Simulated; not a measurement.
With LDA in a plane-wave PAW code, NbB2 in the hexagonal phase (P6/mmm; Nb on 1a, B on 2d) relaxes to a = 3.073 Å, c = 3.279 Å. Its formation energy from the elements is -0.78 eV/atom, with no fitted shifts.

Electronic character: metallic (no gap).

An equation-of-state fit gives a bulk modulus of 3130 kbar. The relaxed-ion elastic constants in GPa are C11 = 641, C12 = 123, C13 = 206, C33 = 476, C44 = 246. The elastic constants imply a Debye temperature near 896 K. The highest mode at Γ lies at 815 cm^-1.

Measured, for comparison: ΔH_f (eV/atom) -0.62 [room temperature; 298 K; as given in Amanda Wang, Ryan Kingsbury, Matthew McDermott et al., Scientific Reports (2021), doi:10.1038/s41598-021-94550-5] against -0.78. The calculation is for a static lattice.

The first step of the workflow began from a Materials Project structure, measured or hypothetical; the Crystallography Open Database files this formula in space group No. 191, but the cells were not matched. Its standing as an ambient phase is unchecked. The cell was relaxed with LDA under the symmetry of its start; its stability against distortions is not shown here. No spin polarisation was allowed. As this level gives no gap, shear constants depend on the k-mesh and smearing (Fermi–Dirac, 0.1 eV here). As this level gives no gap, phonon frequencies hold no LO–TO term and depend on the k-mesh and smearing (Fermi–Dirac, 0.1 eV here). The references are the lowest solids computed at this level, not always the standard phases. Scalar-relativistic: spin–orbit coupling is off unless named, which matters more the heavier the elements.

Potentials: the later of the program's two PAW sets.
